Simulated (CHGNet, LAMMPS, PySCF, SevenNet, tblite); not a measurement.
**Cohesive energy of rock-salt NaCl: levels of theory against measurement**

Reference value: 3.34 eV/atom (measured, static lattice: zero-point vibration energy added; as tabulated in Mejia-Rodriguez and Trickey (2018), arXiv:1807.09216).

| level (code) | value (eV/atom) | cell (Å³/atom) | error (eV/atom) |
|---|---|---|---|
| EIM (LAMMPS) | 3.31 | 22.32 | -0.03 |
| GFN2-xTB (tblite) | 3.56 | 21.47 | +0.22 |
| CHGNet 0.3.0 (CHGNet) | 3.00 | 23.10 | -0.34 |
| SevenNet-0 (SevenNet) | 2.93 | 23.00 | -0.41 |
| SevenNet-l3i5 (SevenNet) | 2.93 | 23.04 | -0.41 |
| PBE (PySCF) | 3.08 ± 0.04 | 23.29 | -0.26 |

A ± on a computed value is a rough bar: the spread of its extrapolation, a floor set from checks against published values, or a statistical error. GFN2-xTB: the free atoms are run in the same model without spin. GFN2-xTB: the method was fitted mainly to molecules. GFN2-xTB: the run uses a supercell at the zone centre in place of a k mesh. CHGNet 0.3.0, SevenNet-0, SevenNet-l3i5: free atoms can lie outside what these potentials were trained on. CHGNet 0.3.0: the energies of CHGNet 0.3.0 hold corrections fitted to measured formation enthalpies. Each level is taken at its own relaxed cell.

Empirical potentials (EIM) are fitted to chosen data, which need not cover the solid at hand: agreement can be built in, and what lay outside the fit can be far off. Machine-learned potentials (CHGNet 0.3.0, SevenNet-0, SevenNet-l3i5) are trained on DFT data, which may include these solids.

Differences are worked out from the printed values.
